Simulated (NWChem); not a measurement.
**O3 (ozone): B3LYP/aug-cc-pVDZ**

We compute a structure relaxation of O3 (ozone). 

The results are computed with NWChem 7.3.0.

1 further run of the same task is left out (set aside as unsound or not needed).

**What was measured.**

From NIST CCCBDB, for the gas: dipole moment 0.53 D.

The results are compared with them further down.

### 1 The system as given

O3 has 3 atoms, charge 0, and is taken as a singlet. As SMILES, `O=[O+][O-]`. Geometry: relaxed at PBE0-D4/def2-TZVP. The run starts from this shape.

Bond lengths: O1–O2 1.238 Å, O2–O3 1.238 Å. Angles: O1–O2–O3 118.4°.

### 2 A geometry optimisation at B3LYP/aug-cc-pVDZ

mymol.nw

```
START mymol
memory total 2200 mb
charge 0
GEOMETRY units angstrom
 O      0.848700    -0.535900     0.409500
 O     -0.228900    -0.317600    -0.159400
 O     -0.619800     0.853500    -0.250100
END
BASIS spherical bse
 O library aug-cc-pVDZ
END
DFT
 xc b3lyp
 grid fine
 convergence energy 1e-08
 iterations 100
 mulliken
 noprint "final vectors analysis"
END
DRIVER
 tight
 maxiter 40
END
TASK dft optimize
```

On the command line:

```console
$ nwchem mymol.nw > mymol.out
```

Standard output:

```text
[...]
 Group name             C2v
[...]
          Wavefunction type:  closed shell.
          No. of atoms     :     3
          No. of electrons :    24
[...]
          Charge           :     0
          Spin multiplicity:     1
[...]
          AO basis - number of functions:    69
[...]
              XC Information
              --------------
                         B3LYP Method XC Potential
                     Hartree-Fock (Exact) Exchange  0.200
                        Slater Exchange Functional  0.800 local
                    Becke 1988 Exchange Functional  0.720 non-local
              Lee-Yang-Parr Correlation Functional  0.810
                  VWN I RPA Correlation Functional  0.190 local
[...]
 d= 0,ls=0.0,diis     1   -225.2594614033 -2.96D+02  2.40D-02  2.21D+00     0.5
[...]
         Total DFT energy =     -225.452256607179
[...]
  wavefunction    = closed shell
[...]
@    0    -225.45225661  0.0D+00  0.02266  0.01850  0.00000  0.00000      3.0
[...]
         Total DFT energy =     -225.452782198435
[...]
@    1    -225.45301390 -7.6D-04  0.00228  0.00132  0.01527  0.03135      7.0
[...]
         Total DFT energy =     -225.453000192366
[...]
         Total DFT energy =     -225.453032846684
[...]
@    2    -225.45303285 -1.9D-05  0.00002  0.00002  0.00330  0.00621     10.8
[...]
 d= 0,ls=0.0,diis     2   -225.4530328474 -5.84D-10  4.20D-07  8.33D-10    11.3
         Total DFT energy =     -225.453032847431
      One electron energy =     -446.840698230944
           Coulomb energy =      177.254318221657
    Exchange-Corr. energy =      -25.487978525055
 Nuclear repulsion energy =       69.621325686912
[...]
      Total Density - Mulliken Population Analysis
     ---------------------------------------------
    Atom       Charge   Shell Charges
 -----------   ------   -------------------------------------------------------
    1 O    8     8.19   2.01  0.89  1.07  0.14  2.69  1.29  0.07  0.02 -0.01
    2 O    8     7.63   2.01  0.91  0.96 -0.02  2.70  0.99 -0.05  0.06  0.08
    3 O    8     8.19   2.01  0.89  1.07  0.14  2.69  1.29  0.07  0.02 -0.01
[...]
         Total DFT energy =   -225.453032847431
[...]
                         DFT ENERGY GRADIENTS
    atom               coordinates                        gradient
                 x          y          z           x          y          z
   1 O       2.036086   0.000000   0.407275    0.000003   0.000000   0.000001
   2 O       0.000000   0.000000  -0.814550    0.000000   0.000000  -0.000003
   3 O      -2.036086   0.000000   0.407275   -0.000003   0.000000   0.000001
[...]
@    3    -225.45303285 -7.5D-10  0.00000  0.00000  0.00002  0.00004     12.0
[...]
      Optimization converged
[...]
@    3    -225.45303285 -7.5D-10  0.00000  0.00000  0.00002  0.00004     12.0
[...]
```

Run time: 13 s. Hardware: 1 thread of Intel Xeon at 2.60GHz (Ice Lake), shared host; peak memory 0.11 GiB.

Steps, from the record of the run:

| step | energy from the first frame kept (eV) |
| --- | --- |
| 0 | 0.0000 |
| 1 | -0.0206 |
| 2 | -0.0211 |
| 3 | -0.0211 |

After the run. Bond lengths: O1–O2 1.257 Å, O2–O3 1.257 Å. Angles: O1–O2–O3 118.1°.

### 3 Outcome

At B3LYP/aug-cc-pVDZ:

| quantity | value |
| --- | --- |
| total energy at the end | -225.45303 Eh |
| dipole moment | 0.66 D |

What this shows: At the final geometry: Bond lengths: O1–O2 1.257 Å, O2–O3 1.257 Å. Angles: O1–O2–O3 118.1°. The optimisation took 4 steps and changed the energy by -0.021 eV. Mulliken charges run from -0.19 on O1 to +0.37 on O2; in a basis this large or diffuse they mean little. Experiment gives 0.53 D for the dipole moment (NIST CCCBDB), so the computed value is 0.13 D (24 %) too high.
